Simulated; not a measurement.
# BNH₃ (quartet): B3LYP, BHLYP, wB97X-V over a scan of the distance B1–H4 along a hydrogen transfer, cc-pVDZ

Aim: run BNH₃ (quartet) with these functionals over a scan of the distance B1–H4 along a hydrogen transfer, and hold them against the top wave-function level at the same points.

Program: an electronic-structure code, Gaussian basis. Level of theory: cc-pVDZ, all electrons in the functionals. These are calculated values, not measurements.

To be run: B3LYP, BHLYP, wB97X-V, at 1.110 Å; 1.194 Å; 1.279 Å; 1.364 Å; 1.450 Å; 1.535 Å; 1.621 Å; 1.706 Å; 1.792 Å.

16 further runs of the same task are left out: 8 for a known fault of the program, 4 that didn't finish, 4 set aside as unsound or not needed.

## (1) The geometry

The geometry derives from fragments relaxed apart (PBE0/def2-TZVP) and kept rigid, so it is no stationary point. A hydrogen atom is moved between rigid fragments.

5 atoms, charge 0, spin multiplicity 4.

Atoms are counted from 1 here; the program's logs count them from 0.

Bond lengths: B1–H2 1.193 Å, B1–H3 1.193 Å, B1–H4 1.193 Å. Angles: H2–B1–H3 120.0°, H2–B1–H4 120.0°, H3–B1–H4 120.0°.

No dispersion term is added; wB97X-V holds VV10 nonlocal correlation. B3LYP takes the VWN-RPA correlation.

The geometry shown and the zero of energy belong to the point 1.194 Å. The yardstick, UCCSDT(Q), and other wave-function levels (R restricted, U unrestricted, valence and pair active spaces) come from earlier runs.

## (2) B3LYP, 1.110 Å

The input, in.yaml:

```yaml
crystal:
  periodic: [false, false, false]
  atoms:
    - {symbol: B, position_ang: [-1.421720, 0.000000, 0.000000]}
    - {symbol: H, position_ang: [-2.018453, 1.033571, 0.000000]}
    - {symbol: H, position_ang: [-2.018453, -1.033571, 0.000000]}
    - {symbol: H, position_ang: [-0.311720, 0.000000, 0.000000]}
    - {symbol: N, position_ang: [1.410280, 0.000000, 0.000000]}
basis:
  gaussian: {orbitals: cc-pVDZ}
magnetization: {spin_polarized: true, initial_magnetization: 3}
hamiltonian: {xc: {name: B3LYP}}
```

Started as:

```sh
> dft run in.yaml --threads 1 --pin off --events-out ev --progress --plain --max-ram 2393MiB
```

Standard output, shortened:

```text
Functional definition: B3LYP
  name "B3LYP"
  cite "Stephens, Devlin, Chabalowski & Frisch, J. Phys. Chem. 98, 11623 (1994) doi:10.1021/j100096a001"
  cite "Becke, Phys. Rev. A 38, 3098 (1988) doi:10.1103/PhysRevA.38.3098"
  cite "Lee, Yang & Parr, Phys. Rev. B 37, 785 (1988) doi:10.1103/PhysRevB.37.785"
  cite "Vosko, Wilk & Nusair, Can. J. Phys. 58, 1200 (1980) doi:10.1139/p80-159"
[...]
395 factors; integrals over basis functions are off by at most 1.7e-3 eV
[...]
mean field -2209.07900905 eV, -81.1821562149 hartree, gradient 2.7e-5 eV, S^2 3.753246; 0 other end points of the search recorded, 0 dependent functions left out
reference -2209.07919059 eV, -81.1821628864 hartree; 9, 6 occupied and 34, 37 virtual orbitals, 395 factors
Total energy: -2209.07919059 eV, -81.1821628864 hartree
```

Run time: 0.78 s. Hardware: 1 thread of Arm Neoverse V1, shared host.

From the report: ⟨S²⟩ of the determinant 3.753 (pure quartet: 3.75).

## (3) B3LYP, 1.194 Å

The input, in.yaml:

```yaml
crystal:
  periodic: [false, false, false]
  atoms:
    - {symbol: B, position_ang: [-1.424742, 0.000000, 0.000000]}
    - {symbol: H, position_ang: [-2.021475, 1.033571, 0.000000]}
    - {symbol: H, position_ang: [-2.021475, -1.033571, 0.000000]}
    - {symbol: H, position_ang: [-0.231276, 0.000000, 0.000000]}
    - {symbol: N, position_ang: [1.407258, 0.000000, 0.000000]}
basis:
  gaussian: {orbitals: cc-pVDZ}
magnetization: {spin_polarized: true, initial_magnetization: 3}
hamiltonian: {xc: {name: B3LYP}}
```

The command is unchanged.

Standard output, shortened:

```text
Functional definition: B3LYP
  name "B3LYP"
  cite "Stephens, Devlin, Chabalowski & Frisch, J. Phys. Chem. 98, 11623 (1994) doi:10.1021/j100096a001"
  cite "Becke, Phys. Rev. A 38, 3098 (1988) doi:10.1103/PhysRevA.38.3098"
  cite "Lee, Yang & Parr, Phys. Rev. B 37, 785 (1988) doi:10.1103/PhysRevB.37.785"
  cite "Vosko, Wilk & Nusair, Can. J. Phys. 58, 1200 (1980) doi:10.1139/p80-159"
[...]
397 factors; integrals over basis functions are off by at most 1.5e-3 eV
[...]
mean field -2209.15716451 eV, -81.1850283753 hartree, gradient 3.2e-5 eV, S^2 3.753952; 0 other end points of the search recorded, 0 dependent functions left out
reference -2209.15734571 eV, -81.1850350343 hartree; 9, 6 occupied and 34, 37 virtual orbitals, 397 factors
Total energy: -2209.15734571 eV, -81.1850350343 hartree
```

It took 0.84 s on 1 thread of Arm Neoverse V1, shared host.

From the report: ⟨S²⟩ of the determinant 3.754 (pure quartet: 3.75).

## (4) B3LYP, 1.279 Å

The input, in.yaml:

```yaml
crystal:
  periodic: [false, false, false]
  atoms:
    - {symbol: B, position_ang: [-1.427838, 0.000000, 0.000000]}
    - {symbol: H, position_ang: [-2.024572, 1.033571, 0.000000]}
    - {symbol: H, position_ang: [-2.024572, -1.033571, 0.000000]}
    - {symbol: H, position_ang: [-0.148838, 0.000000, 0.000000]}
    - {symbol: N, position_ang: [1.404162, 0.000000, 0.000000]}
basis:
  gaussian: {orbitals: cc-pVDZ}
magnetization: {spin_polarized: true, initial_magnetization: 3}
hamiltonian: {xc: {name: B3LYP}}
```

Same command.

Standard output, shortened:

```text
Functional definition: B3LYP
  name "B3LYP"
  cite "Stephens, Devlin, Chabalowski & Frisch, J. Phys. Chem. 98, 11623 (1994) doi:10.1021/j100096a001"
  cite "Becke, Phys. Rev. A 38, 3098 (1988) doi:10.1103/PhysRevA.38.3098"
  cite "Lee, Yang & Parr, Phys. Rev. B 37, 785 (1988) doi:10.1103/PhysRevB.37.785"
  cite "Vosko, Wilk & Nusair, Can. J. Phys. 58, 1200 (1980) doi:10.1139/p80-159"
[...]
399 factors; integrals over basis functions are off by at most 1.2e-3 eV
[...]
mean field -2209.07499626 eV, -81.1820087478 hartree, gradient 4.1e-5 eV, S^2 3.755212; 0 other end points of the search recorded, 0 dependent functions left out
reference -2209.07517715 eV, -81.1820153953 hartree; 9, 6 occupied and 34, 37 virtual orbitals, 399 factors
Total energy: -2209.07517715 eV, -81.1820153953 hartree
```

Run time: 0.84 s. Hardware: 1 thread of Arm Neoverse V1, shared host.

From the report: ⟨S²⟩ of the determinant 3.755 (pure quartet: 3.75).

From 1.194 Å: +0.082 eV.

## (5) B3LYP, 1.364 Å

The input, in.yaml:

```yaml
crystal:
  periodic: [false, false, false]
  atoms:
    - {symbol: B, position_ang: [-1.430915, 0.000000, 0.000000]}
    - {symbol: H, position_ang: [-2.027649, 1.033571, 0.000000]}
    - {symbol: H, position_ang: [-2.027649, -1.033571, 0.000000]}
    - {symbol: H, position_ang: [-0.066915, 0.000000, 0.000000]}
    - {symbol: N, position_ang: [1.401085, 0.000000, 0.000000]}
basis:
  gaussian: {orbitals: cc-pVDZ}
magnetization: {spin_polarized: true, initial_magnetization: 3}
hamiltonian: {xc: {name: B3LYP}}
```

The command is unchanged.

Standard output, shortened:

```text
Functional definition: B3LYP
  name "B3LYP"
  cite "Stephens, Devlin, Chabalowski & Frisch, J. Phys. Chem. 98, 11623 (1994) doi:10.1021/j100096a001"
  cite "Becke, Phys. Rev. A 38, 3098 (1988) doi:10.1103/PhysRevA.38.3098"
  cite "Lee, Yang & Parr, Phys. Rev. B 37, 785 (1988) doi:10.1103/PhysRevB.37.785"
  cite "Vosko, Wilk & Nusair, Can. J. Phys. 58, 1200 (1980) doi:10.1139/p80-159"
[...]
399 factors; integrals over basis functions are off by at most 1.2e-3 eV
[...]
mean field -2208.91348932 eV, -81.1760734770 hartree, gradient 5.4e-5 eV, S^2 3.757175; 0 other end points of the search recorded, 0 dependent functions left out
reference -2208.91366998 eV, -81.1760801163 hartree; 9, 6 occupied and 34, 37 virtual orbitals, 399 factors
Total energy: -2208.91366998 eV, -81.1760801163 hartree
```

Wall time 0.78 s (1 thread of Arm Neoverse V1, shared host).

From the report: ⟨S²⟩ of the determinant 3.757 (pure quartet: 3.75).

From 1.194 Å: +0.244 eV.

## (6) B3LYP, 1.450 Å

The input, in.yaml:

```yaml
crystal:
  periodic: [false, false, false]
  atoms:
    - {symbol: B, position_ang: [-1.434029, 0.000000, 0.000000]}
    - {symbol: H, position_ang: [-2.030762, 1.033571, 0.000000]}
    - {symbol: H, position_ang: [-2.030762, -1.033571, 0.000000]}
    - {symbol: H, position_ang: [0.015971, 0.000000, 0.000000]}
    - {symbol: N, position_ang: [1.397971, 0.000000, 0.000000]}
basis:
  gaussian: {orbitals: cc-pVDZ}
magnetization: {spin_polarized: true, initial_magnetization: 3}
hamiltonian: {xc: {name: B3LYP}}
```

Same command.

Standard output, shortened:

```text
Functional definition: B3LYP
  name "B3LYP"
  cite "Stephens, Devlin, Chabalowski & Frisch, J. Phys. Chem. 98, 11623 (1994) doi:10.1021/j100096a001"
  cite "Becke, Phys. Rev. A 38, 3098 (1988) doi:10.1103/PhysRevA.38.3098"
  cite "Lee, Yang & Parr, Phys. Rev. B 37, 785 (1988) doi:10.1103/PhysRevB.37.785"
  cite "Vosko, Wilk & Nusair, Can. J. Phys. 58, 1200 (1980) doi:10.1139/p80-159"
[...]
397 factors; integrals over basis functions are off by at most 1.2e-3 eV
[...]
mean field -2208.73927959 eV, -81.1696713878 hartree, gradient 6.6e-5 eV, S^2 3.759592; 0 other end points of the search recorded, 0 dependent functions left out
reference -2208.73946012 eV, -81.1696780219 hartree; 9, 6 occupied and 34, 37 virtual orbitals, 397 factors
Total energy: -2208.73946012 eV, -81.1696780219 hartree
```

Wall time 0.78 s (1 thread of Arm Neoverse V1, shared host).

From the report: ⟨S²⟩ of the determinant 3.760 (pure quartet: 3.75).

From 1.194 Å: +0.418 eV.

## (7) B3LYP, 1.535 Å

The input, in.yaml:

```yaml
crystal:
  periodic: [false, false, false]
  atoms:
    - {symbol: B, position_ang: [-1.437106, 0.000000, 0.000000]}
    - {symbol: H, position_ang: [-2.033839, 1.033571, 0.000000]}
    - {symbol: H, position_ang: [-2.033839, -1.033571, 0.000000]}
    - {symbol: H, position_ang: [0.097894, 0.000000, 0.000000]}
    - {symbol: N, position_ang: [1.394894, 0.000000, 0.000000]}
basis:
  gaussian: {orbitals: cc-pVDZ}
magnetization: {spin_polarized: true, initial_magnetization: 3}
hamiltonian: {xc: {name: B3LYP}}
```

Launched as before.

Standard output, shortened:

```text
Functional definition: B3LYP
  name "B3LYP"
  cite "Stephens, Devlin, Chabalowski & Frisch, J. Phys. Chem. 98, 11623 (1994) doi:10.1021/j100096a001"
  cite "Becke, Phys. Rev. A 38, 3098 (1988) doi:10.1103/PhysRevA.38.3098"
  cite "Lee, Yang & Parr, Phys. Rev. B 37, 785 (1988) doi:10.1103/PhysRevB.37.785"
  cite "Vosko, Wilk & Nusair, Can. J. Phys. 58, 1200 (1980) doi:10.1139/p80-159"
[...]
397 factors; integrals over basis functions are off by at most 1.2e-3 eV
[...]
mean field -2208.60877007 eV, -81.1648752512 hartree, gradient 4.8e-5 eV, S^2 3.761275; 0 other end points of the search recorded, 0 dependent functions left out
reference -2208.60895048 eV, -81.1648818812 hartree; 9, 6 occupied and 34, 37 virtual orbitals, 397 factors
Total energy: -2208.60895048 eV, -81.1648818812 hartree
```

It took 0.78 s on 1 thread of Arm Neoverse V1, shared host.

From the report: ⟨S²⟩ of the determinant 3.761 (pure quartet: 3.75).

From 1.194 Å: +0.548 eV.

## (8) B3LYP, 1.621 Å

The input, in.yaml:

```yaml
crystal:
  periodic: [false, false, false]
  atoms:
    - {symbol: B, position_ang: [-1.440220, 0.000000, 0.000000]}
    - {symbol: H, position_ang: [-2.036953, 1.033571, 0.000000]}
    - {symbol: H, position_ang: [-2.036953, -1.033571, 0.000000]}
    - {symbol: H, position_ang: [0.180780, 0.000000, 0.000000]}
    - {symbol: N, position_ang: [1.391780, 0.000000, 0.000000]}
basis:
  gaussian: {orbitals: cc-pVDZ}
magnetization: {spin_polarized: true, initial_magnetization: 3}
hamiltonian: {xc: {name: B3LYP}}
```

Launched as before.

Standard output, shortened:

```text
Functional definition: B3LYP
  name "B3LYP"
  cite "Stephens, Devlin, Chabalowski & Frisch, J. Phys. Chem. 98, 11623 (1994) doi:10.1021/j100096a001"
  cite "Becke, Phys. Rev. A 38, 3098 (1988) doi:10.1103/PhysRevA.38.3098"
  cite "Lee, Yang & Parr, Phys. Rev. B 37, 785 (1988) doi:10.1103/PhysRevB.37.785"
  cite "Vosko, Wilk & Nusair, Can. J. Phys. 58, 1200 (1980) doi:10.1139/p80-159"
[...]
399 factors; integrals over basis functions are off by at most 1.3e-3 eV
[...]
mean field -2208.53987356 eV, -81.1623433513 hartree, gradient 4.1e-5 eV, S^2 3.761094; 1 other end points of the search recorded, 0 dependent functions left out
reference -2208.54005384 eV, -81.1623499766 hartree; 9, 6 occupied and 34, 37 virtual orbitals, 399 factors
Total energy: -2208.54005384 eV, -81.1623499766 hartree
```

It took 0.84 s on 1 thread of Arm Neoverse V1, shared host.

From the report: ⟨S²⟩ of the determinant 3.761 (pure quartet: 3.75).

From 1.194 Å: +0.617 eV.

## (9) B3LYP, 1.706 Å

The input, in.yaml:

```yaml
crystal:
  periodic: [false, false, false]
  atoms:
    - {symbol: B, position_ang: [-1.443297, 0.000000, 0.000000]}
    - {symbol: H, position_ang: [-2.040030, 1.033571, 0.000000]}
    - {symbol: H, position_ang: [-2.040030, -1.033571, 0.000000]}
    - {symbol: H, position_ang: [0.262703, 0.000000, 0.000000]}
    - {symbol: N, position_ang: [1.388703, 0.000000, 0.000000]}
basis:
  gaussian: {orbitals: cc-pVDZ}
magnetization: {spin_polarized: true, initial_magnetization: 3}
hamiltonian: {xc: {name: B3LYP}}
```

Launched as before.

Standard output, shortened:

```text
Functional definition: B3LYP
  name "B3LYP"
  cite "Stephens, Devlin, Chabalowski & Frisch, J. Phys. Chem. 98, 11623 (1994) doi:10.1021/j100096a001"
  cite "Becke, Phys. Rev. A 38, 3098 (1988) doi:10.1103/PhysRevA.38.3098"
  cite "Lee, Yang & Parr, Phys. Rev. B 37, 785 (1988) doi:10.1103/PhysRevB.37.785"
  cite "Vosko, Wilk & Nusair, Can. J. Phys. 58, 1200 (1980) doi:10.1139/p80-159"
[...]
399 factors; integrals over basis functions are off by at most 1.3e-3 eV
[...]
mean field -2208.50474474 eV, -81.1610523909 hartree, gradient 3.1e-5 eV, S^2 3.759415; 1 other end points of the search recorded, 0 dependent functions left out
reference -2208.50492494 eV, -81.1610590132 hartree; 9, 6 occupied and 34, 37 virtual orbitals, 399 factors
Total energy: -2208.50492494 eV, -81.1610590132 hartree
```

It took 0.84 s on 1 thread of Arm Neoverse V1, shared host.

From the report: ⟨S²⟩ of the determinant 3.759 (pure quartet: 3.75).

From 1.194 Å: +0.652 eV.

## (10) B3LYP, 1.792 Å

The input, in.yaml:

```yaml
crystal:
  periodic: [false, false, false]
  atoms:
    - {symbol: B, position_ang: [-1.446410, 0.000000, 0.000000]}
    - {symbol: H, position_ang: [-2.043144, 1.033571, 0.000000]}
    - {symbol: H, position_ang: [-2.043144, -1.033571, 0.000000]}
    - {symbol: H, position_ang: [0.345590, 0.000000, 0.000000]}
    - {symbol: N, position_ang: [1.385590, 0.000000, 0.000000]}
basis:
  gaussian: {orbitals: cc-pVDZ}
magnetization: {spin_polarized: true, initial_magnetization: 3}
hamiltonian: {xc: {name: B3LYP}}
```

Launched as before.

Standard output, shortened:

```text
Functional definition: B3LYP
  name "B3LYP"
  cite "Stephens, Devlin, Chabalowski & Frisch, J. Phys. Chem. 98, 11623 (1994) doi:10.1021/j100096a001"
  cite "Becke, Phys. Rev. A 38, 3098 (1988) doi:10.1103/PhysRevA.38.3098"
  cite "Lee, Yang & Parr, Phys. Rev. B 37, 785 (1988) doi:10.1103/PhysRevB.37.785"
  cite "Vosko, Wilk & Nusair, Can. J. Phys. 58, 1200 (1980) doi:10.1139/p80-159"
[...]
398 factors; integrals over basis functions are off by at most 1.4e-3 eV
[...]
mean field -2208.41289230 eV, -81.1576768761 hartree, gradient 2.7e-5 eV, S^2 3.757525; 1 other end points of the search recorded, 0 dependent functions left out
reference -2208.41307266 eV, -81.1576835042 hartree; 9, 6 occupied and 34, 37 virtual orbitals, 398 factors
Total energy: -2208.41307266 eV, -81.1576835042 hartree
```

It took 0.84 s on 1 thread of Arm Neoverse V1, shared host.

From the report: ⟨S²⟩ of the determinant 3.758 (pure quartet: 3.75).

From 1.194 Å: +0.744 eV.

## (11) BHLYP, 1.110 Å

The input, in.yaml:

```yaml
crystal:
  periodic: [false, false, false]
  atoms:
    - {symbol: B, position_ang: [-1.421720, 0.000000, 0.000000]}
    - {symbol: H, position_ang: [-2.018453, 1.033571, 0.000000]}
    - {symbol: H, position_ang: [-2.018453, -1.033571, 0.000000]}
    - {symbol: H, position_ang: [-0.311720, 0.000000, 0.000000]}
    - {symbol: N, position_ang: [1.410280, 0.000000, 0.000000]}
basis:
  gaussian: {orbitals: cc-pVDZ}
magnetization: {spin_polarized: true, initial_magnetization: 3}
hamiltonian: {xc: {name: BHLYP}}
```

The command is unchanged.

Standard output, shortened:

```text
Functional definition: BHLYP
  name "BHLYP"
  cite "Becke, J. Chem. Phys. 98, 1372 (1993) doi:10.1063/1.464304"
  cite "Becke, Phys. Rev. A 38, 3098 (1988) doi:10.1103/PhysRevA.38.3098"
  cite "Lee, Yang & Parr, Phys. Rev. B 37, 785 (1988) doi:10.1103/PhysRevB.37.785"
[...]
395 factors; integrals over basis functions are off by at most 1.7e-3 eV
[...]
mean field -2208.13543361 eV, -81.1474804574 hartree, gradient 8.9e-5 eV, S^2 3.754189; 0 other end points of the search recorded, 0 dependent functions left out
reference -2208.13555745 eV, -81.1474850084 hartree; 9, 6 occupied and 34, 37 virtual orbitals, 395 factors
Total energy: -2208.13555745 eV, -81.1474850084 hartree
```

Run time: 0.75 s. Hardware: 1 thread of Arm Neoverse V1, shared host.

From the report: ⟨S²⟩ of the determinant 3.754 (pure quartet: 3.75).

(Part 1 of 3 ends here.)
